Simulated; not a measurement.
**C₃H₄S: a few dozen steps of dynamics**

Aim: follow C₃H₄S for 20 steps with a Nosé-Hoover thermostat (500 K) and see how far bonds stretch and how energy moves between motion and potential.

Computed with an electronic-structure code, Gaussian basis. Level: revPBE/6-31G*.

## 1. Structure used throughout

The geometry comes from an earlier relaxation with PBE0-D4 in a triple-zeta def2 set; it is a stationary point, not always the lowest conformer.

SMILES `C=C=CS`, 8 atoms, charge 0, spin multiplicity 1.

Atoms are counted from 1 here; the program's logs count them from 0.

Bond lengths: C1–C2 1.300 Å, C1–H5 1.087 Å, C1–H6 1.087 Å, C2–C3 1.300 Å, C3–S4 1.760 Å, C3–H7 1.086 Å, S4–H8 1.342 Å. Angles: C2–C1–H5 121.4°, C2–C1–H6 121.4°, H5–C1–H6 117.2°, C1–C2–C3 179.6°, C2–C3–S4 126.8°, C2–C3–H7 120.6°, S4–C3–H7 112.6°, C3–S4–H8 96.5°.

## 2. The run

Contents of in.yaml:

```yaml
crystal:
  periodic: [false, false, false]
  atoms:
    - {symbol: C, position_ang: [-0.561512, 1.376158, -0.478204]}
    - {symbol: C, position_ang: [0.171717, 0.377138, -0.084583]}
    - {symbol: C, position_ang: [0.896571, -0.627309, 0.309122]}
    - {symbol: S, position_ang: [0.335406, -2.258149, 0.658224]}
    - {symbol: H, position_ang: [-0.730995, 1.572678, -1.533269]}
    - {symbol: H, position_ang: [-1.025958, 2.052598, 0.234002]}
    - {symbol: H, position_ang: [1.966242, -0.513364, 0.456697]}
    - {symbol: H, position_ang: [-0.959271, -2.036749, 0.382010]}
basis:
  gaussian: {orbitals: "6-31G*"}
hamiltonian: {xc: {name: revPBE}}
md: {timestep: 1 fs, n_steps: 20, ensemble: nvt_nose_hoover, temperature: 500, initial_velocities: maxwell_boltzmann, seed: 305}
```

Run with:

```
dft run in.yaml --threads 2 --pin off --events-out ev --progress --plain --max-ram 4352MiB
```

The program printed:

```text
Functional definition: revPBE
  name "revPBE"
  cite "Zhang & Yang, Phys. Rev. Lett. 80, 890 (1998) doi:10.1103/PhysRevLett.80.890"
  cite "Perdew, Burke & Ernzerhof, Phys. Rev. Lett. 77, 3865 (1996) doi:10.1103/PhysRevLett.77.3865"
  parameter kappa = 1.245
  parameter beta = 0.06672455060314922
  exchange = pbe_x(kappa = kappa, mu = beta*pi^2/3)
  correlation = pbe_c(beta = beta)
879 factors; their error is unknown
mean field evaluation 1: about -14000.0162 eV, gradient 4.8e1 eV
mean field evaluation 2: about -13992.9456 eV, gradient 6.8e1 eV
mean field evaluation 4: about -14006.1622 eV, gradient 8.7e0 eV
mean field evaluation 8: about -14006.3564 eV, gradient 4.8e-2 eV
mean field evaluation 16: about -14006.2971 eV, gradient 2.2e-5 eV
mean field -14006.29710050 eV, -514.7219246342 hartree, gradient 2.2e-5 eV, S^2 0.000000; 0 other end points of the search recorded, 0 dependent functions left out
the calculation of the forces begins
reference -14006.29713176 eV, -514.7219257829 hartree; 19, 19 occupied and 53, 53 virtual orbitals, 879 factors
md step     0: t =     0.00 fs  T =   500.0 K  F+E_penalty+E_count = -14006.29710050 eV  E_kin = 0.387780 eV  conserved = -14005.90932050 eV  (27 SCF iters)
these checks for a lower state are left out or cut short: starts, cluster_reference, orbital_swaps, neighbouring_geometries, increment
879 factors; their error is unknown
mean field -14006.26944191 eV, -514.7209081997 hartree, gradient 1.4e-5 eV, S^2 0.000000; 0 other end points of the search recorded, 0 dependent functions left out
the calculation of the forces begins
reference -14006.26947308 eV, -514.7209093452 hartree; 19, 19 occupied and 53, 53 virtual orbitals, 879 factors
md step     1: t =     1.00 fs  T =   468.2 K  F+E_penalty+E_count = -14006.26944191 eV  E_kin = 0.363096 eV  conserved = -14005.90634669 eV  (30 SCF iters)
these checks for a lower state are left out or cut short: starts, cluster_reference, orbital_swaps, neighbouring_geometries, increment
879 factors; their error is unknown
mean field -14006.21151736 eV, -514.7187795119 hartree, gradient 1.6e-5 eV, S^2 0.000000; 0 other end points of the search recorded, 0 dependent functions left out
the calculation of the forces begins
reference -14006.21154852 eV, -514.7187806570 hartree; 19, 19 occupied and 53, 53 virtual orbitals, 879 factors
md step     2: t =     2.00 fs  T =   399.2 K  F+E_penalty+E_count = -14006.21151736 eV  E_kin = 0.309620 eV  conserved = -14005.90190302 eV  (30 SCF iters)
these checks for a lower state are left out or cut short: starts, cluster_reference, orbital_swaps, neighbouring_geometries, increment
879 factors; their error is unknown
mean field evaluation 32: about -14006.2398 eV, gradient 1.3e0 eV
mean field -14006.18788048 eV, -514.7179108725 hartree, gradient 1.6e-5 eV, S^2 0.000000; 0 other end points of the search recorded, 0 dependent functions left out
the calculation of the forces begins
reference -14006.18791171 eV, -514.7179120201 hartree; 19, 19 occupied and 53, 53 virtual orbitals, 879 factors
md step     3: t =     3.00 fs  T =   369.5 K  F+E_penalty+E_count = -14006.18788048 eV  E_kin = 0.286557 eV  conserved = -14005.90134578 eV  (31 SCF iters)
these checks for a lower state are left out or cut short: starts, cluster_reference, orbital_swaps, neighbouring_geometries, increment
879 factors; their error is unknown
mean field -14006.20851303 eV, -514.7186691048 hartree, gradient 1.8e-5 eV, S^2 0.000000; 0 other end points of the search recorded, 0 dependent functions left out
the calculation of the forces begins
reference -14006.20854438 eV, -514.7186702568 hartree; 19, 19 occupied and 53, 53 virtual orbitals, 879 factors
md step     4: t =     4.00 fs  T =   392.7 K  F+E_penalty+E_count = -14006.20851303 eV  E_kin = 0.304529 eV  conserved = -14005.90403694 eV  (31 SCF iters)
these checks for a lower state are left out or cut short: starts, cluster_reference, orbital_swaps, neighbouring_geometries, increment
879 factors; their error is unknown
mean field -14006.23351473 eV, -514.7195879004 hartree, gradient 1.8e-5 eV, S^2 0.000000; 0 other end points of the search recorded, 0 dependent functions left out
the calculation of the forces begins
reference -14006.23354622 eV, -514.7195890576 hartree; 19, 19 occupied and 53, 53 virtual orbitals, 879 factors
md step     5: t =     5.00 fs  T =   421.6 K  F+E_penalty+E_count = -14006.23351473 eV  E_kin = 0.327004 eV  conserved = -14005.90660978 eV  (30 SCF iters)
these checks for a lower state are left out or cut short: starts, cluster_reference, orbital_swaps, neighbouring_geometries, increment
879 factors; their error is unknown
mean field -14006.22216317 eV, -514.7191707381 hartree, gradient 1.5e-5 eV, S^2 0.000000; 0 other end points of the search recorded, 0 dependent functions left out
the calculation of the forces begins
reference -14006.22219481 eV, -514.7191719008 hartree; 19, 19 occupied and 53, 53 virtual orbitals, 879 factors
md step     6: t =     6.00 fs  T =   406.3 K  F+E_penalty+E_count = -14006.22216317 eV  E_kin = 0.315081 eV  conserved = -14005.90723986 eV  (30 SCF iters)
these checks for a lower state are left out or cut short: starts, cluster_reference, orbital_swaps, neighbouring_geometries, increment
879 factors; their error is unknown
mean field evaluation 64: about -14006.1658 eV, gradient 2.2e-3 eV
mean field -14006.16584486 eV, -514.7171010783 hartree, gradient 1.7e-5 eV, S^2 0.000000; 0 other end points of the search recorded, 0 dependent functions left out
the calculation of the forces begins
reference -14006.16587662 eV, -514.7171022456 hartree; 19, 19 occupied and 53, 53 virtual orbitals, 879 factors
md step     7: t =     7.00 fs  T =   336.9 K  F+E_penalty+E_count = -14006.16584486 eV  E_kin = 0.261280 eV  conserved = -14005.90478564 eV  (30 SCF iters)
these checks for a lower state are left out or cut short: starts, cluster_reference, orbital_swaps, neighbouring_geometries, increment
879 factors; their error is unknown
mean field -14006.10364023 eV, -514.7148151004 hartree, gradient 1.8e-5 eV, S^2 0.000000; 0 other end points of the search recorded, 0 dependent functions left out
the calculation of the forces begins
reference -14006.10367207 eV, -514.7148162705 hartree; 19, 19 occupied and 53, 53 virtual orbitals, 879 factors
md step     8: t =     8.00 fs  T =   261.7 K  F+E_penalty+E_count = -14006.10364023 eV  E_kin = 0.202984 eV  conserved = -14005.90094283 eV  (31 SCF iters)
these checks for a lower state are left out or cut short: starts, cluster_reference, orbital_swaps, neighbouring_geometries, increment
879 factors; their error is unknown
mean field -14006.09025876 eV, -514.7143233405 hartree, gradient 1.5e-5 eV, S^2 0.000000; 0 other end points of the search recorded, 0 dependent functions left out
the calculation of the forces begins
reference -14006.09029062 eV, -514.7143245114 hartree; 19, 19 occupied and 53, 53 virtual orbitals, 879 factors
md step     9: t =     9.00 fs  T =   243.9 K  F+E_penalty+E_count = -14006.09025876 eV  E_kin = 0.189122 eV  conserved = -14005.90149780 eV  (31 SCF iters)
these checks for a lower state are left out or cut short: starts, cluster_reference, orbital_swaps, neighbouring_geometries, increment
879 factors; their error is unknown
mean field -14006.11734545 eV, -514.7153187580 hartree, gradient 1.4e-5 eV, S^2 0.000000; 0 other end points of the search recorded, 0 dependent functions left out
the calculation of the forces begins
reference -14006.11737729 eV, -514.7153199283 hartree; 19, 19 occupied and 53, 53 virtual orbitals, 879 factors
md step    10: t =    10.00 fs  T =   273.3 K  F+E_penalty+E_count = -14006.11734545 eV  E_kin = 0.211964 eV  conserved = -14005.90583880 eV  (31 SCF iters)
these checks for a lower state are left out or cut short: starts, cluster_reference, orbital_swaps, neighbouring_geometries, increment
879 factors; their error is unknown
mean field -14006.12319097 eV, -514.7155335768 hartree, gradient 1.4e-5 eV, S^2 0.000000; 0 other end points of the search recorded, 0 dependent functions left out
the calculation of the forces begins
reference -14006.12322278 eV, -514.7155347459 hartree; 19, 19 occupied and 53, 53 virtual orbitals, 879 factors
md step    11: t =    11.00 fs  T =   279.1 K  F+E_penalty+E_count = -14006.12319097 eV  E_kin = 0.216486 eV  conserved = -14005.90728502 eV  (31 SCF iters)
these checks for a lower state are left out or cut short: starts, cluster_reference, orbital_swaps, neighbouring_geometries, increment
879 factors; their error is unknown
mean field evaluation 96: about -14006.1448 eV, gradient 7.4e-3 eV
mean field -14006.08428141 eV, -514.7141036768 hartree, gradient 1.5e-5 eV, S^2 0.000000; 0 other end points of the search recorded, 0 dependent functions left out
the calculation of the forces begins
reference -14006.08431319 eV, -514.7141048449 hartree; 19, 19 occupied and 53, 53 virtual orbitals, 879 factors
md step    12: t =    12.00 fs  T =   232.3 K  F+E_penalty+E_count = -14006.08428141 eV  E_kin = 0.180178 eV  conserved = -14005.90481474 eV  (31 SCF iters)
these checks for a lower state are left out or cut short: starts, cluster_reference, orbital_swaps, neighbouring_geometries, increment
879 factors; their error is unknown
mean field -14006.03520148 eV, -514.7123000227 hartree, gradient 1.5e-5 eV, S^2 0.000000; 0 other end points of the search recorded, 0 dependent functions left out
the calculation of the forces begins
reference -14006.03523325 eV, -514.7123011902 hartree; 19, 19 occupied and 53, 53 virtual orbitals, 879 factors
md step    13: t =    13.00 fs  T =   172.7 K  F+E_penalty+E_count = -14006.03520148 eV  E_kin = 0.133906 eV  conserved = -14005.90212690 eV  (31 SCF iters)
these checks for a lower state are left out or cut short: starts, cluster_reference, orbital_swaps, neighbouring_geometries, increment
879 factors; their error is unknown
mean field -14006.01718600 eV, -514.7116379659 hartree, gradient 1.7e-5 eV, S^2 0.000000; 0 other end points of the search recorded, 0 dependent functions left out
the calculation of the forces begins
reference -14006.01721775 eV, -514.7116391329 hartree; 19, 19 occupied and 53, 53 virtual orbitals, 879 factors
md step    14: t =    14.00 fs  T =   150.4 K  F+E_penalty+E_count = -14006.01718600 eV  E_kin = 0.116657 eV  conserved = -14005.90147365 eV  (31 SCF iters)
these checks for a lower state are left out or cut short: starts, cluster_reference, orbital_swaps, neighbouring_geometries, increment
879 factors; their error is unknown
mean field -14006.04105474 eV, -514.7125151261 hartree, gradient 1.7e-5 eV, S^2 0.000000; 0 other end points of the search recorded, 0 dependent functions left out
the calculation of the forces begins
reference -14006.04108648 eV, -514.7125162927 hartree; 19, 19 occupied and 53, 53 virtual orbitals, 879 factors
md step    15: t =    15.00 fs  T =   179.5 K  F+E_penalty+E_count = -14006.04105474 eV  E_kin = 0.139208 eV  conserved = -14005.90292478 eV  (31 SCF iters)
these checks for a lower state are left out or cut short: starts, cluster_reference, orbital_swaps, neighbouring_geometries, increment
879 factors; their error is unknown
mean field evaluation 128: about -14006.0836 eV, gradient 1.8e-5 eV
mean field -14006.08358677 eV, -514.7140781493 hartree, gradient 1.8e-5 eV, S^2 0.000000; 0 other end points of the search recorded, 0 dependent functions left out
the calculation of the forces begins
reference -14006.08361852 eV, -514.7140793161 hartree; 19, 19 occupied and 53, 53 virtual orbitals, 879 factors
md step    16: t =    16.00 fs  T =   231.0 K  F+E_penalty+E_count = -14006.08358677 eV  E_kin = 0.179117 eV  conserved = -14005.90573392 eV  (31 SCF iters)
these checks for a lower state are left out or cut short: starts, cluster_reference, orbital_swaps, neighbouring_geometries, increment
879 factors; their error is unknown
mean field -14006.10284072 eV, -514.7147857188 hartree, gradient 2.0e-5 eV, S^2 0.000000; 0 other end points of the search recorded, 0 dependent functions left out
the calculation of the forces begins
reference -14006.10287250 eV, -514.7147868869 hartree; 19, 19 occupied and 53, 53 virtual orbitals, 879 factors
879 factors; their error is unknown
mean field -14006.10284072 eV, -514.7147857188 hartree, gradient 2.8e-5 eV, S^2 0.000000; 1 other end points of the search recorded, 0 dependent functions left out
the calculation of the forces begins
reference -14006.10287250 eV, -514.7147868869 hartree; 19, 19 occupied and 53, 53 virtual orbitals, 879 factors
md step    17: t =    17.00 fs  T =   254.3 K  F+E_penalty+E_count = -14006.10284072 eV  E_kin = 0.197216 eV  conserved = -14005.90713074 eV  (28 SCF iters)
these checks for a lower state are left out or cut short: starts, cluster_reference, orbital_swaps, neighbouring_geometries, increment
879 factors; their error is unknown
mean field evaluation 160: about -14006.0807 eV, gradient 1.5e-4 eV
mean field -14006.08073067 eV, -514.7139731898 hartree, gradient 2.0e-5 eV, S^2 0.000000; 0 other end points of the search recorded, 0 dependent functions left out
the calculation of the forces begins
reference -14006.08076250 eV, -514.7139743593 hartree; 19, 19 occupied and 53, 53 virtual orbitals, 879 factors
md step    18: t =    18.00 fs  T =   229.4 K  F+E_penalty+E_count = -14006.08073067 eV  E_kin = 0.177943 eV  conserved = -14005.90455256 eV  (31 SCF iters)
these checks for a lower state are left out or cut short: starts, cluster_reference, orbital_swaps, neighbouring_geometries, increment
879 factors; their error is unknown
mean field -14006.05516254 eV, -514.7130335782 hartree, gradient 2.0e-5 eV, S^2 0.000000; 0 other end points of the search recorded, 0 dependent functions left out
the calculation of the forces begins
reference -14006.05519437 eV, -514.7130347479 hartree; 19, 19 occupied and 53, 53 virtual orbitals, 879 factors
md step    19: t =    19.00 fs  T =   200.8 K  F+E_penalty+E_count = -14006.05516254 eV  E_kin = 0.155751 eV  conserved = -14005.90142583 eV  (31 SCF iters)
these checks for a lower state are left out or cut short: starts, cluster_reference, orbital_swaps, neighbouring_geometries, increment
879 factors; their error is unknown
mean field -14006.06875283 eV, -514.7135330121 hartree, gradient 2.0e-5 eV, S^2 0.000000; 0 other end points of the search recorded, 0 dependent functions left out
the calculation of the forces begins
reference -14006.06878462 eV, -514.7135341805 hartree; 19, 19 occupied and 53, 53 virtual orbitals, 879 factors
879 factors; their error is unknown
mean field evaluation 192: about -14006.0688 eV, gradient 3.1e-3 eV
mean field -14006.06875283 eV, -514.7135330120 hartree, gradient 2.9e-5 eV, S^2 0.000000; 1 other end points of the search recorded, 0 dependent functions left out
the calculation of the forces begins
reference -14006.06878462 eV, -514.7135341805 hartree; 19, 19 occupied and 53, 53 virtual orbitals, 879 factors
md step    20: t =    20.00 fs  T =   216.5 K  F+E_penalty+E_count = -14006.06875283 eV  E_kin = 0.167888 eV  conserved = -14005.90314055 eV  (28 SCF iters)
Total energy: -14006.06878462 eV, -514.7135341805 hartree
Atom 0 at    -0.619835     1.435520    -0.499627 Å, force     0.942966    -0.865471     1.437946 eV/Å
Atom 1 at     0.225123     0.443722    -0.126948 Å, force    -1.358645     0.794298    -0.369804 eV/Å
Atom 2 at     0.964195    -0.558439     0.320464 Å, force    -2.261720    -0.814763    -0.405287 eV/Å
Atom 3 at     0.317854    -2.336409     0.683830 Å, force    -0.344593     1.807501    -0.656119 eV/Å
Atom 4 at    -0.920085     1.661917    -1.522323 Å, force     0.149025    -0.106247    -0.291248 eV/Å
Atom 5 at    -1.046583     2.110112     0.286003 Å, force     0.227896    -0.407055    -0.451183 eV/Å
Atom 6 at     2.007023    -0.434988     0.401251 Å, force     1.603593    -0.254105     0.324658 eV/Å
Atom 7 at    -0.979283    -2.094142     0.185043 Å, force     1.041478    -0.154158     0.411036 eV/Å
Dipole moment:    -0.136896     0.238699    -0.123834 e Å
```

Run time: 18 s. Hardware: 2 threads of Arm Neoverse V2, shared host.

## 3. Frames and traces

Step by step, with energies from the first frame:

```
time (fs)  T (K)  potential (meV)  conserved (meV)  C3–S4 (Å)
      0.0    500              0.0             0.00      1.760
      1.0    468             27.7             2.97      1.777
      2.0    399             85.6             7.42      1.794
      3.0    369            109.2             7.97      1.810
      4.0    393             88.6             5.28      1.825
      5.0    422             63.6             2.71      1.839
      6.0    406             74.9             2.08      1.852
      7.0    337            131.3             4.54      1.863
      8.0    262            193.5             8.38      1.873
      9.0    244            206.8             7.82      1.881
     10.0    273            179.8             3.48      1.888
     11.0    279            173.9             2.04      1.894
     12.0    232            212.8             4.51      1.899
     13.0    173            261.9             7.19      1.904
     14.0    150            279.9             7.85      1.909
     15.0    179            256.0             6.40      1.913
     16.0    231            213.5             3.59      1.918
     17.0    254            194.3             2.19      1.922
     18.0    229            216.4             4.77      1.925
     19.0    201            241.9             7.89      1.926
     20.0    216            228.3             6.18      1.926
```

Positions (Å) and forces (eV/Å) at 20.0 fs:

```xyz
8

C    -0.620    1.436   -0.500    0.943   -0.865    1.438
C     0.225    0.444   -0.127   -1.359    0.794   -0.370
C     0.964   -0.558    0.320   -2.262   -0.815   -0.405
S     0.318   -2.336    0.684   -0.345    1.808   -0.656
H    -0.920    1.662   -1.522    0.149   -0.106   -0.291
H    -1.047    2.110    0.286    0.228   -0.407   -0.451
H     2.007   -0.435    0.401    1.604   -0.254    0.325
H    -0.979   -2.094    0.185    1.041   -0.154    0.411
```

## 4. Summary of results

| quantity | value |
| --- | --- |
| length | 20 steps of 1.0 fs |
| temperature, first and last frame | 500, 216 K |
| temperature, second half | mean 220 K, from 150 to 279 K |
| swing of the potential | 280 meV |
| largest change of the conserved energy | 8.38 meV |
| range of C3–S4 | 1.760 to 1.926 Å |

In words: From 500 K at the start the temperature swings between 150 and 500 K: with 8 atoms it has no steady value yet; starting near a minimum, about half of the kinetic energy flows into the potential. The conserved energy moves by 8.38 meV, 3.0 % of the potential's swing, so the step is short enough for this stretch. C3–S4 swings most, by 0.17 Å; no bond breaks. A run of 20 fs gives no averages.
